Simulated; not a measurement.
# MgSiH2 (singlet): one geometry, many settings at scale of all distances = 1.509

Aim: run MgSiH2 (singlet) at one geometry under a spread of methods and options, and see what each costs and gives.

The runs use an electronic-structure code, Gaussian basis; the settings change from run to run.

21 further runs of the same task are left out: 8 for a known fault of the program, 10 that didn't finish, 3 set aside as unsound or not needed.

## 1. The system

The geometry derives from a PBE0/def2-TZVP stationary point (not a proven minimum). All distances are scaled together.

4 atoms, charge 0, spin multiplicity 1.

Atoms are counted from 1 here; the program's logs count them from 0.

No contacts short enough for the rule that draws bonds.

## 2. NEVPT2(2,2)/6-31G

Input file in.yaml:

```yaml
crystal:
  periodic: [false, false, false]
  atoms:
    - {symbol: Si, position_ang: [0.000000, -0.114387, 1.921980]}
    - {symbol: Mg, position_ang: [0.000000, 0.039195, -2.105468]}
    - {symbol: H, position_ang: [0.000000, 2.201359, 1.914585]}
    - {symbol: H, position_ang: [0.000000, 0.040827, -4.698858]}
basis:
  gaussian: {orbitals: 6-31G}
correlation: {method: sc_nevpt2, electrons: outside_noble_gas, active_space: {window: {electrons: 2, orbitals: 2}, states: [{multiplicity: 1, weights: [1, 0.5]}], root: 1}}
scf: {lower_state_search: off}
```

Run with:

```console
> dft run in.yaml --threads 1 --pin off --events-out ev --progress --plain --max-ram 2393MiB
```

Log:

```text
Functional definition: HF
  name "HF"
  cite "Fock, Z. Phys. 61, 126 (1930) doi:10.1007/BF01340294"
  parent pbe
  exchange = exact_x
  correlation = 0
these checks for a lower state are left out or cut short: stability, starts, cluster_reference, orbital_swaps, neighbouring_geometries, increment
601 factors; integrals over basis functions are off by at most 1.8e-7 eV
mean field evaluation 1: about -13313.0167 eV, gradient 1.7e1 eV
mean field evaluation 2: about -13313.0220 eV, gradient 1.7e1 eV
mean field evaluation 4: about -13316.6315 eV, gradient 3.4e0 eV
mean field evaluation 8: about -13316.8416 eV, gradient 3.9e-4 eV
mean field -13316.84159543 eV, -489.3849021526 hartree, gradient 5.0e-6 eV, S^2 0.000000; 0 other end points of the search recorded, 0 dependent functions left out
reference -13316.84159543 eV, -489.3849021526 hartree; 14, 14 occupied and 16, 16 virtual orbitals, 601 factors
state -13317.69417839 eV, -489.4162339984 hartree
state -13313.46008364 eV, -489.2606338862 hartree
state -13317.69417839 eV, -489.4162339984 hartree; corrected -13319.66184065 eV, -489.4885442526 hartree
state -13313.46008364 eV, -489.2606338862 hartree; corrected -13315.77448137 eV, -489.3456864344 hartree
Total energy: -13315.77448137 eV, -489.3456864344 hartree
Checks for a lower state left out: stability, starts, cluster_reference, orbital_swaps, neighbouring_geometries, increment
```

Run time: 0.33 s. Hardware: 1 thread of Intel Xeon 6975P-C, shared host.

From the report: 4 determinants; active occupations (of the averaged states) 1.48, 0.52.

## 3. CASCI(4,8)/STO-3G

Input file in.yaml:

```yaml
crystal:
  periodic: [false, false, false]
  atoms:
    - {symbol: Si, position_ang: [0.000000, -0.114387, 1.921980]}
    - {symbol: Mg, position_ang: [0.000000, 0.039195, -2.105468]}
    - {symbol: H, position_ang: [0.000000, 2.201359, 1.914585]}
    - {symbol: H, position_ang: [0.000000, 0.040827, -4.698858]}
basis:
  gaussian: {orbitals: STO-3G}
correlation: {active_space: {window: {electrons: 4, orbitals: 8}, fixed_orbitals: true, states: [{multiplicity: 1, weights: [1, 1]}]}}
scf: {lower_state_search: off}
```

The command is unchanged.

Log, shortened:

```text
Functional definition: HF
  name "HF"
  cite "Fock, Z. Phys. 61, 126 (1930) doi:10.1007/BF01340294"
  parent pbe
[...]
300 factors; integrals over basis functions are off by at most 2.4e-7 eV
[...]
mean field -13149.82943678 eV, -483.2473185272 hartree, gradient 4.9e-6 eV, S^2 0.000000; 0 other end points of the search recorded, 0 dependent functions left out
reference -13149.82943678 eV, -483.2473185272 hartree; 14, 14 occupied and 6, 6 virtual orbitals, 300 factors
state -13154.05201957 eV, -483.4024955823 hartree
state -13153.97986532 eV, -483.3998439628 hartree
Total energy: -13154.01594244 eV, -483.4011697726 hartree
Checks for a lower state left out: stability, starts, cluster_reference, orbital_swaps, neighbouring_geometries, increment
```

Run time: 0.09 s. Hardware: 1 thread of Intel Xeon 6975P-C, shared host.

From the report: 400 determinants; active occupations (of the averaged states) 1.92, 1.02, 0.50, 0.48, 0.06, 0.01, 0.00, 0.00.

## 4. NEVPT2(8,6)/def2-mTZVP

in.yaml, as its differences from that of step 3:

```diff
@@ -8,4 +8,4 @@
 basis:
-  gaussian: {orbitals: STO-3G}
-correlation: {active_space: {window: {electrons: 4, orbitals: 8}, fixed_orbitals: true, states: [{multiplicity: 1, weights: [1, 1]}]}}
+  gaussian: {orbitals: def2-mTZVP, point_charges: [{charge: -1.00, position_ang: [4.534, -0.844, 0.381]}]}
+correlation: {method: sc_nevpt2, electrons: valence, active_space: {window: {electrons: 8, orbitals: 6}}}
 scf: {lower_state_search: off}
```

Launched as before.

Log, shortened:

```text
Functional definition: HF
  name "HF"
  cite "Fock, Z. Phys. 61, 126 (1930) doi:10.1007/BF01340294"
  parent pbe
[...]
401 factors; integrals over basis functions are off by at most 3.6e-4 eV
[...]
mean field -13317.99349937 eV, -489.4272338417 hartree, gradient 1.0e-6 eV, S^2 0.000000; 0 other end points of the search recorded, 0 dependent functions left out
reference -13317.99349937 eV, -489.4272338417 hartree; 14, 14 occupied and 28, 28 virtual orbitals, 401 factors
state -13319.57769809 eV, -489.4854520706 hartree
state -13319.57769809 eV, -489.4854520706 hartree; corrected -13323.25935321 eV, -489.6207504008 hartree
Total energy: -13323.25935321 eV, -489.6207504008 hartree
Checks for a lower state left out: stability, starts, cluster_reference, orbital_swaps, neighbouring_geometries, increment
```

It took 0.39 s on 1 thread of Intel Xeon 6975P-C, shared host.

From the report: 225 determinants; active occupations 2.00, 2.00, 1.95, 1.61, 0.39, 0.05.

## 5. CASCI(4,3)/6-31G

Input file in.yaml:

```yaml
crystal:
  periodic: [false, false, false]
  atoms:
    - {symbol: Si, position_ang: [0.000000, -0.114387, 1.921980]}
    - {symbol: Mg, position_ang: [0.000000, 0.039195, -2.105468]}
    - {symbol: H, position_ang: [0.000000, 2.201359, 1.914585]}
    - {symbol: H, position_ang: [0.000000, 0.040827, -4.698858]}
basis:
  gaussian: {orbitals: 6-31G}
correlation: {active_space: {window: {electrons: 4, orbitals: 3}, fixed_orbitals: true}}
```

Launched as before.

Log:

```text
Functional definition: HF
  name "HF"
  cite "Fock, Z. Phys. 61, 126 (1930) doi:10.1007/BF01340294"
  parent pbe
  exchange = exact_x
  correlation = 0
336 factors; integrals over basis functions are off by at most 1.9e-4 eV
mean field evaluation 1: about -13313.0167 eV, gradient 1.7e1 eV
mean field evaluation 2: about -13313.0220 eV, gradient 1.7e1 eV
mean field evaluation 4: about -13316.6315 eV, gradient 3.4e0 eV
mean field evaluation 8: about -13316.8416 eV, gradient 3.8e-4 eV
mean field evaluation 16: about -13313.4557 eV, gradient 4.2e0 eV
mean field evaluation 32: about -13316.8412 eV, gradient 7.4e-2 eV
mean field -13316.84157688 eV, -489.3849014708 hartree, gradient 4.0e-6 eV, S^2 0.000000; 5 other end points of the search recorded, 0 dependent functions left out
reference -13316.84157688 eV, -489.3849014708 hartree; 14, 14 occupied and 16, 16 virtual orbitals, 336 factors
state -13317.65281177 eV, -489.4147138031 hartree
Total energy: -13317.65281177 eV, -489.4147138031 hartree
```

It took 0.24 s on 1 thread of Intel Xeon 6975P-C, shared host.

From the report: 9 determinants; active occupations 1.99, 1.73, 0.28.

## 6. CCSDT on RHF/def2-mTZVP

in.yaml, as its differences from that of step 5:

```diff
@@ -8,3 +8,5 @@
 basis:
-  gaussian: {orbitals: 6-31G}
-correlation: {active_space: {window: {electrons: 4, orbitals: 3}, fixed_orbitals: true}}
+  gaussian: {orbitals: def2-mTZVP}
+magnetization: {spin_polarized: false}
+correlation: {method: ccsdt, electrons: outside_noble_gas}
+scf: {lower_state_search: full}
```

Launched as before.

Log, shortened:

```text
Functional definition: HF
  name "HF"
  cite "Fock, Z. Phys. 61, 126 (1930) doi:10.1007/BF01340294"
  parent pbe
[...]
689 factors; integrals over basis functions are off by at most 1.9e-7 eV
[...]
mean field -13317.50167177 eV, -489.4091595108 hartree, gradient 9.2e-6 eV, S^2 0.000000; 6 other end points of the search recorded, 0 dependent functions left out; unrestricted orbitals would lower it
[...]
determinant -13317.50167177 eV, -489.4091595108 hartree, with singles and doubles -13322.13144934 eV, -489.5793006982 hartree
determinant -13314.51275602 eV, -489.2993188827 hartree, with singles and doubles -13318.75132488 eV, -489.4550834154 hartree
unrestricted determinant -13319.30220793 eV, -489.4753279940 hartree, S^2 1.6038
10 core orbitals not correlated: weight in the atoms' cores, before any rotation towards them, 1.000 or more for the frozen orbitals, at most 0.000 for the correlated occupied ones
reference -13317.50167177 eV, -489.4091595108 hartree; 4, 4 occupied and 28, 28 virtual orbitals, 689 factors
second order -3.00075376 eV of doubles, -0.00000000 eV of singles
cycle   1  -3.66376779 eV  change   -7.8e-1 eV  update   1.5e-1
[...]
cycle  24  -5.01411668 eV  change   -8.7e-7 eV  update   4.7e-7
WARN: these amplitudes may be one of several solutions (largest doubles amplitude 0.55, level shift 0.52 eV)
Total energy: -13322.51578845 eV, -489.5934249001 hartree
```

Wall time 4.2 s (1 thread of Intel Xeon 6975P-C, shared host).

From the report: correlation -5.0141 eV; T1 0.076; largest double amplitude 0.55. The report flags that the cluster equations may have other roots.

## 7. CCSDTQ/STO-3G

in.yaml, as its differences from that of step 6:

```diff
@@ -8,5 +8,7 @@
 basis:
-  gaussian: {orbitals: def2-mTZVP}
+  gaussian: {orbitals: STO-3G}
 magnetization: {spin_polarized: false}
-correlation: {method: ccsdt, electrons: outside_noble_gas}
-scf: {lower_state_search: full}
+hamiltonian: {xc: {name: PBE}}
+correlation: {method: ccsdtq, electrons: valence}
+accuracy: high
+output: {forces: true}
```

Launched as before.

Log, shortened:

```text
Functional definition: PBE
  name "PBE"
  cite "Perdew, Burke & Ernzerhof, Phys. Rev. Lett. 77, 3865 (1996) doi:10.1103/PhysRevLett.77.3865"
  parent pbe
[...]
309 factors; integrals over basis functions are off by at most 1.3e-8 eV
[...]
mean field -13173.43585718 eV, -484.1148384757 hartree, gradient 2.4e-8 eV, S^2 0.000000; 8 other end points of the search recorded, 0 dependent functions left out; unrestricted orbitals would lower it
unrestricted determinant -13155.12653372 eV, -483.4419832492 hartree, S^2 1.7274
6 core orbitals not correlated: weight in the atoms' cores, before any rotation towards them, 1.000 or more for the frozen orbitals, at most 0.000 for the correlated occupied ones
reference -13149.36351809 eV, -483.2301963311 hartree; 8, 8 occupied and 6, 6 virtual orbitals, 309 factors
second order -6.00708897 eV of doubles, -0.37949129 eV of singles
cycle   1  -4.43057155 eV  change    -1.4e0 eV  update   1.7e-1
[...]
cycle  64  -8.21201273 eV  change   3.8e-12 eV  update  3.6e-10
WARN: these amplitudes may be one of several solutions (largest doubles amplitude 0.89, level shift 9.33 eV)
[...]
Total energy: -13157.57553082 eV, -483.5319822326 hartree
Atom 0 at     0.000000    -0.114387     1.921980 Å, force    -0.000000     3.184497    -0.156727 eV/Å
Atom 1 at     0.000000     0.039195    -2.105468 Å, force    -0.000000    -0.003093    -0.710027 eV/Å
Atom 2 at     0.000000     2.201359     1.914585 Å, force     0.000000    -3.180370     0.008026 eV/Å
Atom 3 at     0.000000     0.040827    -4.698858 Å, force    -0.000000    -0.001034     0.858728 eV/Å
Dipole moment:     0.000000    -0.249042     0.223367 e Å
```

Wall time 38 s (1 thread of Intel Xeon 6975P-C, shared host).

From the report: correlation -8.2120 eV; T1 0.066; largest double amplitude 0.89. The orbitals are Kohn-Sham ones, so correlation energy and T1 don't compare with those on Hartree-Fock orbitals. The report flags that the cluster equations may have other roots.

## 8. The runs in one table

Where basis and cores are those of an earlier FCI/6-31G run (-13320.9965 eV), and the state is the same kind, the miss against it is given. † marks a result that the program doubts.

| level | correlated | functions | energy (eV) | from FCI (meV) | time |
| --- | --- | --- | --- | --- | --- |
| NEVPT2(2,2)/6-31G (excited root 1 of an average) | outside noble gas | 30 | -13315.7745 |  | 0.33 s |
| CASCI(4,8)/STO-3G (mean of several states) |  | 20 | -13154.0159 |  | 0.09 s |
| NEVPT2(8,6)/def2-mTZVP (beside a point charge) | valence | 42 | -13323.2594 |  | 0.39 s |
| CASCI(4,3)/6-31G |  | 30 | -13317.6528 | 3343.7 | 0.24 s |
| CCSDT on RHF/def2-mTZVP † | outside noble gas | 42 | -13322.5158 |  | 4.2 s |
| CCSDTQ/STO-3G (on PBE orbitals) † | valence | 20 | -13157.5755 |  | 38 s |

## 9. What came out

| quantity | value |
| --- | --- |
| runs | 6 |
| quickest | CASCI(4,8)/STO-3G (mean of several states), 0.09 s |
| slowest | CCSDTQ/STO-3G (on PBE orbitals) †, 38 s |

**Reading.** Total energies in different bases, with other cores or another treatment of relativity can't be set against each other. CCSDTQ/STO-3G (on PBE orbitals) † took 417 times as long as CASCI(4,8)/STO-3G (mean of several states); the jobs differ in more than the method. Hartree-Fock, CASSCF and CASCI lack dynamic correlation by design.
